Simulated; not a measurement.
# AlBH (doublet): one geometry, many settings at distance B1–Al2 = 1.914 Å

What do other methods and options give for AlBH (doublet) at this geometry, and how long do they take?

Computed with an electronic-structure code, Gaussian basis. Level: the settings change from run to run.

15 further runs of the same task are left out: 10 that didn't finish, 5 set aside as unsound or not needed.

**1. The system**

The geometry derives from a PBE0/def2-TZVP stationary point (not a proven minimum). One bond is set to the value named and the two fragments are kept rigid.

3 atoms, charge 0, spin multiplicity 2.

Atoms are counted from 1 here; the program's logs count them from 0.

Bond lengths: B1–Al2 1.914 Å, B1–H3 1.196 Å. Angles: Al2–B1–H3 167.9°.

**2. CCSD(T) on ROHF/cc-pVDZ**

in.yaml reads:

```yaml
crystal:
  periodic: [false, false, false]
  atoms:
    - {symbol: B, position_ang: [0.000000, -0.090081, 0.245634]}
    - {symbol: Al, position_ang: [0.000000, -0.037152, -1.667634]}
    - {symbol: H, position_ang: [0.000000, 0.127234, 1.421999]}
basis:
  gaussian: {orbitals: cc-pVDZ}
magnetization: {spin_polarized: false, initial_magnetization: 1}
hamiltonian: {pseudopotentials: {relativity: none}}
correlation: {method: ccsd_t, electrons: valence}
```

The run is started by

```sh
$ dft run in.yaml --threads 1 --pin off --events-out ev --progress --plain --max-ram 2393MiB
```

The program printed (excerpt; [...] marks lines left out):

```text
Functional definition: HF
  name "HF"
  cite "Fock, Z. Phys. 61, 126 (1930) doi:10.1007/BF01340294"
  parent pbe
[...]
359 factors; integrals over basis functions are off by at most 8.9e-4 eV
[...]
mean field -7266.70063977 eV, -267.0463229650 hartree, gradient 2.9e-6 eV, S^2 0.750000; 12 other end points of the search recorded, 0 dependent functions left out
[...]
determinant -7266.70063977 eV, -267.0463229650 hartree, with singles and doubles -7270.49584555 eV, -267.1857942048 hartree
determinant -7266.69320355 eV, -267.0460496889 hartree, with singles and doubles -7270.48073288 eV, -267.1852388244 hartree
determinant -7265.61089566 eV, -267.0062756074 hartree, with singles and doubles -7269.52783578 eV, -267.1502205018 hartree
determinant -7265.54228710 eV, -267.0037542897 hartree, with singles and doubles -7269.51849400 eV, -267.1498771978 hartree
determinant -7266.70063977 eV, -267.0463229650 hartree, with singles and doubles -7270.50074469 eV, -267.1859742449 hartree
determinant -7266.69320355 eV, -267.0460496889 hartree, with singles and doubles -7270.48290421 eV, -267.1853186195 hartree
unrestricted determinant -7267.08148615 eV, -267.0603188111 hartree, S^2 1.4952
6 core orbitals not correlated: weight in the atoms' cores, before any rotation towards them, 1.000 or more for the frozen orbitals, at most 0.000 for the correlated occupied ones
reference -7266.70063977 eV, -267.0463229650 hartree; 4, 3 occupied and 27, 28 virtual orbitals, 359 factors
second order -2.79630887 eV of doubles, -0.04486107 eV of singles
cycle   1  -3.80010540 eV  change   -4.9e-7 eV  update   3.1e-6
perturbative correction -0.10312961 eV, -0.0037899432 hartree
Total energy: -7270.60387478 eV, -267.1897642059 hartree
```

It took 4.4 s on 1 thread of Arm Neoverse V2, shared host.

From the report: correlation -3.9032 eV; T1 0.053; largest double amplitude 0.10.

**3. MRCISD+Q(3,7)/6-31G**

in.yaml reads:

```yaml
crystal:
  periodic: [false, false, false]
  atoms:
    - {symbol: B, position_ang: [0.000000, -0.090081, 0.245634]}
    - {symbol: Al, position_ang: [0.000000, -0.037152, -1.667634]}
    - {symbol: H, position_ang: [0.000000, 0.127234, 1.421999]}
basis:
  gaussian: {orbitals: 6-31G}
magnetization: {spin_polarized: false, initial_magnetization: 1}
correlation: {method: fic_mrcisd_q, electrons: all, active_space: {window: {electrons: 3, orbitals: 7}, states: [{multiplicity: 2, weights: [1, 1, 1]}], root: 2}}
```

Same command.

The program printed (excerpt; [...] marks lines left out):

```text
Functional definition: HF
  name "HF"
  cite "Fock, Z. Phys. 61, 126 (1930) doi:10.1007/BF01340294"
  parent pbe
[...]
490 factors; integrals over basis functions are off by at most 1.7e-7 eV
[...]
mean field -7265.68315695 eV, -267.0089311610 hartree, gradient 9.8e-6 eV, S^2 0.750000; 11 other end points of the search recorded, 0 dependent functions left out
reference -7265.68315327 eV, -267.0089310258 hartree; 10, 9 occupied and 14, 15 virtual orbitals, 490 factors
state -7266.37910095 eV, -267.0345066312 hartree
state -7266.36767049 eV, -267.0340865696 hartree
state -7265.60853012 eV, -267.0061886756 hartree
contracted CI cycle   1: correlation 0.00000000 eV, 0.0000000000 hartree, residual 9.90e0 eV
contracted CI cycle   2: correlation -1.71670589 eV, -0.0630877779 hartree, residual 2.07e0 eV
[...]
contracted CI cycle   1: correlation 0.00000000 eV, 0.0000000000 hartree, residual 1.00e1 eV
contracted CI cycle   2: correlation -1.79151795 eV, -0.0658370703 hartree, residual 2.19e0 eV
contracted CI cycle   3: correlation -1.90855297 eV, -0.0701380281 hartree, residual 6.91e-1 eV
contracted CI cycle   4: correlation -1.92301140 eV, -0.0706693654 hartree, residual 2.23e-1 eV
contracted CI cycle   5: correlation -1.92448869 eV, -0.0707236550 hartree, residual 8.07e-2 eV
contracted CI cycle   6: correlation -1.92463618 eV, -0.0707290752 hartree, residual 2.65e-2 eV
contracted CI cycle   7: correlation -1.92465183 eV, -0.0707296502 hartree, residual 8.40e-3 eV
contracted CI cycle   8: correlation -1.92465359 eV, -0.0707297148 hartree, residual 2.88e-3 eV
contracted CI cycle   9: correlation -1.92465377 eV, -0.0707297214 hartree, residual 9.77e-4 eV
state -7265.60853012 eV, -267.0061886756 hartree; corrected -7267.66915048 eV, -267.0819150772 hartree
Total energy: -7267.66915048 eV, -267.0819150772 hartree
```

It took 4.7 s on 1 thread of Arm Neoverse V2, shared host.

From the report: 72 determinants; active occupations (of the averaged states) 1.57, 0.64, 0.64, 0.06, 0.06, 0.01, 0.00.

**4. CCSDT(Q)/B on UHF/STO-3G**

in.yaml reads:

```yaml
crystal:
  periodic: [false, false, false]
  atoms:
    - {symbol: B, position_ang: [0.000000, -0.090081, 0.245634]}
    - {symbol: Al, position_ang: [0.000000, -0.037152, -1.667634]}
    - {symbol: H, position_ang: [0.000000, 0.127234, 1.421999]}
basis:
  gaussian: {orbitals: STO-3G}
magnetization: {spin_polarized: true, initial_magnetization: 1}
correlation: {method: ccsdt_q_b, electrons: outside_noble_gas}
```

Same command.

The program printed (excerpt; [...] marks lines left out):

```text
Functional definition: HF
  name "HF"
  cite "Fock, Z. Phys. 61, 126 (1930) doi:10.1007/BF01340294"
  parent pbe
[...]
241 factors; integrals over basis functions are off by at most 2.7e-8 eV
[...]
mean field -7177.35090025 eV, -263.7627806011 hartree, gradient 1.3e-8 eV, S^2 1.106138; 28 other end points of the search recorded, 0 dependent functions left out
determinant -7177.35090025 eV, -263.7627806011 hartree, with singles and doubles -7179.14251657 eV, -263.8286212862 hartree
determinant -7177.35010054 eV, -263.7627512122 hartree, with singles and doubles -7179.14511392 eV, -263.8287167373 hartree
determinant -7177.29508380 eV, -263.7607293844 hartree, with singles and doubles -7179.15806820 eV, -263.8291927981 hartree
determinant -7177.28044032 eV, -263.7601912464 hartree, with singles and doubles -7179.14081530 eV, -263.8285587660 hartree
[...]
determinant -7177.29508380 eV, -263.7607293844 hartree, with singles and doubles -7179.15890124 eV, -263.8292234120 hartree
determinant -7177.28044032 eV, -263.7601912464 hartree, with singles and doubles -7179.15998708 eV, -263.8292633157 hartree
determinant -7177.26353059 eV, -263.7595698252 hartree, with singles and doubles -7179.16484816 eV, -263.8294419572 hartree
6 core orbitals not correlated: weight in the atoms' cores, before any rotation towards them, 1.000 or more for the frozen orbitals, at most 0.000 for the correlated occupied ones
reference -7177.26353059 eV, -263.7595698252 hartree; 4, 3 occupied and 5, 6 virtual orbitals, 241 factors
second order -1.16063056 eV of doubles, -0.00000000 eV of singles
cycle   1  -1.56285131 eV  change   -4.0e-1 eV  update   7.1e-2
[...]
cycle  36  -1.94142896 eV  change   -4.4e-7 eV  update   6.0e-7
perturbative correction -0.00213103 eV, -0.0000783141 hartree
Total energy: -7179.20709058 eV, -263.8309943376 hartree
```

Run time: 3 s. Hardware: 1 thread of Arm Neoverse V2, shared host.

From the report: ⟨S²⟩ of the determinant 0.774 (pure doublet: 0.75); correlation -1.9436 eV; T1 0.032; largest double amplitude 0.13.

**5. CCSDT on ROHF/def2-SVPD**

in.yaml reads:

```yaml
crystal:
  periodic: [false, false, false]
  atoms:
    - {symbol: B, position_ang: [0.000000, -0.090081, 0.245634]}
    - {symbol: Al, position_ang: [0.000000, -0.037152, -1.667634]}
    - {symbol: H, position_ang: [0.000000, 0.127234, 1.421999]}
basis:
  gaussian: {orbitals: def2-SVPD}
magnetization: {spin_polarized: false, initial_magnetization: 1}
hamiltonian: {pseudopotentials: {relativity: none}}
correlation: {method: ccsdt, electrons: valence}
accuracy: high
scf: {omitted_lower_state_checks: [cluster_reference]}
```

Same command.

The program printed (excerpt; [...] marks lines left out):

```text
Functional definition: HF
  name "HF"
  cite "Fock, Z. Phys. 61, 126 (1930) doi:10.1007/BF01340294"
  parent pbe
[...]
897 factors; integrals over basis functions are off by at most 3.7e-9 eV
[...]
mean field -7263.92079445 eV, -266.9441655337 hartree, gradient 2.2e-8 eV, S^2 0.750000; 11 other end points of the search recorded, 0 dependent functions left out
6 core orbitals not correlated: weight in the atoms' cores, before any rotation towards them, 1.000 or more for the frozen orbitals, at most 0.000 for the correlated occupied ones
reference -7263.92079445 eV, -266.9441655337 hartree; 4, 3 occupied and 42, 43 virtual orbitals, 897 factors
second order -2.89885257 eV of doubles, -0.04598108 eV of singles
cycle   1  -3.56439649 eV  change   -6.2e-1 eV  update   8.4e-2
[...]
cycle  69  -4.03742604 eV  change  -2.4e-10 eV  update  7.9e-10
Total energy: -7267.95822049 eV, -267.0925382039 hartree
Checks for a lower state left out: cluster_reference
```

Run time: 42 s. Hardware: 1 thread of Arm Neoverse V2, shared host; peak memory 0.27 GiB.

From the report: correlation -4.0374 eV; T1 0.041; largest double amplitude 0.14.

**6. CCSD(T)/def2-mTZVP**

in.yaml reads:

```yaml
crystal:
  periodic: [false, false, false]
  atoms:
    - {symbol: B, position_ang: [0.000000, -0.090081, 0.245634]}
    - {symbol: Al, position_ang: [0.000000, -0.037152, -1.667634]}
    - {symbol: H, position_ang: [0.000000, 0.127234, 1.421999]}
basis:
  gaussian: {orbitals: def2-mTZVP}
magnetization: {spin_polarized: true, initial_magnetization: 1}
hamiltonian: {xc: {name: B3LYP}}
correlation: {method: ccsd_t, electrons: all, diis_vectors: 2}
output: {forces: true}
```

Launched as before.

The program printed (excerpt; [...] marks lines left out):

```text
Functional definition: B3LYP
  name "B3LYP"
  cite "Stephens, Devlin, Chabalowski & Frisch, J. Phys. Chem. 98, 11623 (1994) doi:10.1021/j100096a001"
  cite "Becke, Phys. Rev. A 38, 3098 (1988) doi:10.1103/PhysRevA.38.3098"
  cite "Lee, Yang & Parr, Phys. Rev. B 37, 785 (1988) doi:10.1103/PhysRevB.37.785"
  cite "Vosko, Wilk & Nusair, Can. J. Phys. 58, 1200 (1980) doi:10.1139/p80-159"
[...]
402 factors; integrals over basis functions are off by at most 1.3e-3 eV
[...]
mean field -7286.00476650 eV, -267.7557365376 hartree, gradient 4.8e-6 eV, S^2 1.283966; 15 other end points of the search recorded, 0 dependent functions left out
reference -7266.70418025 eV, -267.0464530750 hartree; 10, 9 occupied and 34, 35 virtual orbitals, 402 factors
second order -5.04416918 eV of doubles, -0.26502256 eV of singles
cycle   1  -5.66468582 eV  change   -3.6e-1 eV  update   6.5e-2
[...]
cycle  22  -5.92713074 eV  change   -1.7e-8 eV  update   1.5e-8
perturbative correction -0.15972576 eV, -0.0058698135 hartree
[...]
Total energy: -7272.79103675 eV, -267.2701409256 hartree
Atom 0 at     0.000000    -0.090081     0.245634 Å, force    -0.000000    -0.270022     3.232233 eV/Å
Atom 1 at     0.000000    -0.037152    -1.667634 Å, force     0.000000     0.167124    -3.064166 eV/Å
Atom 2 at     0.000000     0.127234     1.421999 Å, force     0.000000     0.102898    -0.168067 eV/Å
Dipole moment:    -0.000000    -0.078184     0.134094 e Å
```

Run time: 29 s. Hardware: 1 thread of Arm Neoverse V2, shared host.

From the report: ⟨S²⟩ of the determinant 1.284 (pure doublet: 0.75); correlation -6.0869 eV; T1 0.025; largest double amplitude 0.07. The determinant is far from a pure spin state, so its energy mixes those of several spin states (harmless only where they are near-degenerate, as at dissociation). The orbitals are Kohn-Sham ones, so correlation energy and T1 don't compare with those on Hartree-Fock orbitals.

**7. All runs side by side**

| level | correlated | functions | energy (eV) | time |
| --- | --- | --- | --- | --- |
| CCSD(T) on ROHF/cc-pVDZ | valence | 37 | -7270.6039 | 4.4 s |
| MRCISD+Q(3,7)/6-31G (excited root 2 of an average) | all | 24 | -7267.6692 | 4.7 s |
| CCSDT(Q)/B on UHF/STO-3G | outside noble gas | 15 | -7179.2071 | 3 s |
| CCSDT on ROHF/def2-SVPD | valence | 52 | -7267.9582 | 42 s |
| CCSD(T)/def2-mTZVP (on B3LYP orbitals) | all | 44 | -7272.7910 | 29 s |

**8. What came out**

| quantity | value |
| --- | --- |
| runs | 5 |
| quickest | CCSDT(Q)/B on UHF/STO-3G, 3 s |
| slowest | CCSDT on ROHF/def2-SVPD, 42 s |

What this shows: Total energies in different bases, with other cores or another treatment of relativity can't be set against each other. CCSDT on ROHF/def2-SVPD took 14 times as long as CCSDT(Q)/B on UHF/STO-3G; the jobs differ in more than the method.
